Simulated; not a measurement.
## Computed properties of Pd

Pd:
```cif
data_Pd4
_chemical_formula_sum 'Pd4'
_space_group_name_H-M_alt 'Fm-3m'
_space_group_IT_number 225
_space_group_name_Hall '-F 4 2 3'
_cell_length_a 3.88946
_cell_length_b 3.88946
_cell_length_c 3.88946
_cell_angle_alpha 90.000
_cell_angle_beta 90.000
_cell_angle_gamma 90.000
loop_
_atom_site_label
_atom_site_type_symbol
_atom_site_symmetry_multiplicity
_atom_site_Wyckoff_symbol
_atom_site_fract_x
_atom_site_fract_y
_atom_site_fract_z
_atom_site_occupancy
Pd1 Pd 4 a 0.00000 0.00000 0.00000 1
```
(The calculation used a cell of 1 atom; values per cell refer to that cell.)

Space group Fm-3m (No. 225), fcc (Cu type); conventional cell a = 3.889 Å, b = 3.889 Å, c = 3.889 Å, α = 90.00°, β = 90.00°, γ = 90.00°.

Method: the unnamed program at the PBE+D3(BJ) level (PAW). Geometry: relaxed at this level of theory. Other levels are named where they apply.

### Cell and energy

Volume per atom: 14.71 Å³
Density: 12.01 g/cm³

### Electronic structure

- Electronic character: metallic (no gap)
- Density of states at the Fermi level: 2.4 states/eV per atom (mean over ±0.08 eV)

Measured values beside these (the calculation is for a static lattice, so differences also hold thermal and zero-point effects unless the basis says static lattice):

| quantity | measured | PBE+D3(BJ) | basis and source |
|---|---|---|---|
| a (Å) | 3.876 | 3.889 | static lattice; 0 K; static lattice: zero-point anharmonic expansion removed; as given in Daniel Mejia-Rodriguez, S. B. Trickey, Physical review. B. (2018), arXiv:1807.09216 |

The PBE+D3(BJ) relaxation kept the symmetry of its start. No spin polarisation was allowed. The pairwise dispersion correction was not fitted to metals. Scalar-relativistic: spin–orbit coupling is off unless named, which matters more the heavier the elements.

Potentials: the later of the program's two PAW sets.
